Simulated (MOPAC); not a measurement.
MOPAC input (PM6):

```
PM6 FORCE THERMO(298,298) PRECISE LET GEO-OK AUX(PRECISION=9) THREADS=1
C5H5N

N    -0.00838829 1   -0.00865181 1    1.42603924 1
C     0.00814124 1    0.00841990 1   -1.38405823 1
C    -0.00962096 1    1.15995885 1    0.73306554 1
C     0.00107989 1   -1.16879787 1    0.71896458 1
C     0.00953347 1   -1.20238895 1   -0.68552880 1
C    -0.00155430 1    1.21062136 1   -0.67095799 1
H     0.01455068 1    0.01501601 1   -2.47367199 1
H    -0.01735771 1    2.07523148 1    1.33607975 1
H     0.00178760 1   -2.09129984 1    1.31089970 1
H     0.01698766 1   -2.15170359 1   -1.21446760 1
H    -0.00285391 1    2.16630974 1   -1.18833977 1
```

Output:

```
 *******************************************************************************
 **                                                                           **
 **                              MOPAC v23.2.5                                **
 **                                                                           **
 *******************************************************************************
 ** MOPAC's Digital Object Identifier: https://doi.org/10.5281/zenodo.6511958 **
 **                                                                           **
 ** Please cite the open-source release paper for use of this MOPAC version:  **
 ** J. E. Moussa and J. J. P. Stewart (2026)                                  **
 ** MOPAC: An open-source semiempirical molecular orbital program             **
 ** J. Open Source Softw., 11(119), 8025, https://doi.org/10.21105/joss.08025 **
 *******************************************************************************

                              PM6 CALCULATION RESULTS

 *******************************************************************************
 *  PM6        - The PM6 Hamiltonian to be used
 *  GEO-OK     - OVERRIDE INTERATOMIC DISTANCE AND OTHER SAFETY CHECKS
 *  LET        - OVERRIDE SOME SAFETY CHECKS
 *  PRECISE    - TIGHTER CRITERIA TO BE USED
 *  FORCE      - FORCE CALCULATION SPECIFIED
 *  AUX        - OUTPUT AUXILIARY INFORMATION
 *  THERMO     - THERMODYNAMIC QUANTITIES TO BE CALCULATED
 *******************************************************************************
PM6 FORCE THERMO(298,298) PRECISE LET GEO-OK AUX(PRECISION=9) THREADS=1
 C5H5N

   ATOM   CHEMICAL          X               Y               Z
  NUMBER   SYMBOL      (ANGSTROMS)     (ANGSTROMS)     (ANGSTROMS)

     1       N         -0.00838829  *  -0.00865181  *   1.42603924  *
     2       C          0.00814124  *   0.00841990  *  -1.38405823  *
     3       C         -0.00962096  *   1.15995885  *   0.73306554  *
     4       C          0.00107989  *  -1.16879787  *   0.71896458  *
     5       C          0.00953347  *  -1.20238895  *  -0.68552880  *
     6       C         -0.00155430  *   1.21062136  *  -0.67095799  *
     7       H          0.01455068  *   0.01501601  *  -2.47367199  *
     8       H         -0.01735771  *   2.07523148  *   1.33607975  *
     9       H          0.00178760  *  -2.09129984  *   1.31089970  *
    10       H          0.01698766  *  -2.15170359  *  -1.21446760  *
    11       H         -0.00285391  *   2.16630974  *  -1.18833977  *

          CARTESIAN COORDINATES

    NO.       ATOM           X           Y           Z

     1         N         -0.0084     -0.0087      1.4260
     2         C          0.0081      0.0084     -1.3841
     3         C         -0.0096      1.1600      0.7331
     4         C          0.0011     -1.1688      0.7190
     5         C          0.0095     -1.2024     -0.6855
     6         C         -0.0016      1.2106     -0.6710
     7         H          0.0146      0.0150     -2.4737
     8         H         -0.0174      2.0752      1.3361
     9         H          0.0018     -2.0913      1.3109
    10         H          0.0170     -2.1517     -1.2145
    11         H         -0.0029      2.1663     -1.1883

 General Reference for PM6:
 "Optimization of Parameters for Semiempirical Methods V: Modification of NDDO Approximations
[...]
 VIBRATION         23    8B2          ATOM PAIR      ENERGY CONTRIBUTION    RADIAL
 FREQUENCY          2732.35         C  4 -- H  9         +48.5% ( 70.3%)    100.0%
 TRANSITION DIPOLE   0.9021         C  3 -- H  8         +48.5% ( 70.3%)    100.0%
 TRAVEL (Ang.)       0.2326         C  4 -- C  5          +0.5% (  7.2%)     22.3%
 REDUCED MASS        0.4562         C  3 -- C  6          +0.5% (  7.2%)     22.3%
 EFFECTIVE MASS      1.3684
 FORCE CONSTANT      2.0068

 VIBRATION         24    8A1          ATOM PAIR      ENERGY CONTRIBUTION    RADIAL
 FREQUENCY          2733.47         C  3 -- H  8         +46.0% ( 68.6%)    100.0%
 TRANSITION DIPOLE   0.8222         C  4 -- H  9         +46.0% ( 68.6%)    100.0%
 TRAVEL (Ang.)       0.2437         C  6 -- H 11          +2.9% ( 17.1%)     99.8%
 REDUCED MASS        0.4153         C  5 -- H 10          +2.9% ( 17.1%)     99.8%
 EFFECTIVE MASS      1.4036
 FORCE CONSTANT      1.8281

 VIBRATION         25    9A1          ATOM PAIR      ENERGY CONTRIBUTION    RADIAL
 FREQUENCY          2747.48         C  2 -- H  7         +81.4% ( 91.3%)    100.0%
 TRANSITION DIPOLE   0.4860         C  5 -- H 10          +7.9% ( 28.5%)     99.8%
 TRAVEL (Ang.)       0.1934         C  6 -- H 11          +7.9% ( 28.5%)     99.8%
 REDUCED MASS        0.6559         C  2 -- C  6          +0.9% (  9.7%)      6.4%
 EFFECTIVE MASS      1.3821
 FORCE CONSTANT      2.9170

 VIBRATION         26    9B2          ATOM PAIR      ENERGY CONTRIBUTION    RADIAL
 FREQUENCY          2760.17         C  6 -- H 11         +48.5% ( 70.3%)    100.0%
 TRANSITION DIPOLE   1.1814         C  5 -- H 10         +48.5% ( 70.3%)    100.0%
 TRAVEL (Ang.)       0.2314         C  3 -- C  6          +0.6% (  7.5%)     33.7%
 REDUCED MASS        0.4564         C  4 -- C  5          +0.6% (  7.5%)     33.8%
 EFFECTIVE MASS      1.3871
 FORCE CONSTANT      2.0487

 VIBRATION         27   10A1          ATOM PAIR      ENERGY CONTRIBUTION    RADIAL
 FREQUENCY          2768.15         C  5 -- H 10         +38.1% ( 62.3%)    100.0%
 TRANSITION DIPOLE   0.6917         C  6 -- H 11         +38.1% ( 62.3%)    100.0%
 TRAVEL (Ang.)       0.2796         C  2 -- H  7         +16.3% ( 40.7%)    100.0%
 REDUCED MASS        0.3117         C  4 -- H  9          +2.4% ( 15.6%)     99.6%
 EFFECTIVE MASS      1.4627
 FORCE CONSTANT      1.4071

      SYMMETRY NUMBER FOR POINT-GROUP C2v =  2

          SYSTEM IS A GROUND STATE

 C5H5N

          MOLECULE IS NOT LINEAR

          THERE ARE 27 GENUINE VIBRATIONS IN THIS SYSTEM
          THIS THERMODYNAMICS CALCULATION IS LIMITED TO
          MOLECULES WHICH HAVE NO INTERNAL ROTATIONS

                    CALCULATED THERMODYNAMIC PROPERTIES
                                          *
   TEMP. (K)   PARTITION FUNCTION   H.O.F.    ENTHALPY  HEAT CAPACITY ENTROPY
                                   KCAL/MOL   CAL/MOLE    CAL/K/MOL  CAL/K/MOL

 298.00  VIB.     0.1963D+01                  1032.7997    10.9248     4.8057
         ROT.     0.4359D+05                   888.2803     2.9808    24.2091
         INT.     0.8554D+05                  1921.0801    13.9056    29.0148
         TRA.     0.6801D+27                  1480.4672     4.9680    39.0169
         TOT.                       33.929    3401.5472    18.8736    68.0318

   *: NOTE: HEATS OF FORMATION ARE RELATIVE TO THE
            ELEMENTS IN THEIR STANDARD STATE AT 298K
              (=  Standard Enthalpy of Formation).

            Hvib:  Zero-point energy is not included.
                   frequencies of less than zero cm-1 are not included.
            Hrot = (3/2)RT
            Htra = (3/2)RT + pV = (5/2)RT

            Heat capacity is Cp, not Cv

          For more information, see: HTTP://OpenMOPAC.net/Manual/thermochemistry.html

           FORCE CONSTANT IN CARTESIAN COORDINATES (Millidynes/A)

    ATOM   CHEMICAL       X               Y               Z
   NUMBER   SYMBOL  FORCE CONSTANT  FORCE CONSTANT  FORCE CONSTANT

      1       N        7.198711       10.131544        1.244533
      2       C        9.674841       10.336716        2.276408
      3       C        9.611827        9.664880        2.383209
      4       C        9.611926        9.664781        2.383209
      5       C        9.871136        9.900208        2.182369
      6       C        9.871503        9.899841        2.182369
      7       H        4.226516        0.830817        0.376632
      8       H        1.773829        3.252451        0.373805
      9       H        1.771438        3.254841        0.373805
     10       H        1.615632        3.461722        0.361387
     11       H        1.613315        3.464039        0.361387

 **********************
 *                    *
 * JOB ENDED NORMALLY *
 *                    *
 **********************

 == MOPAC DONE ==
```
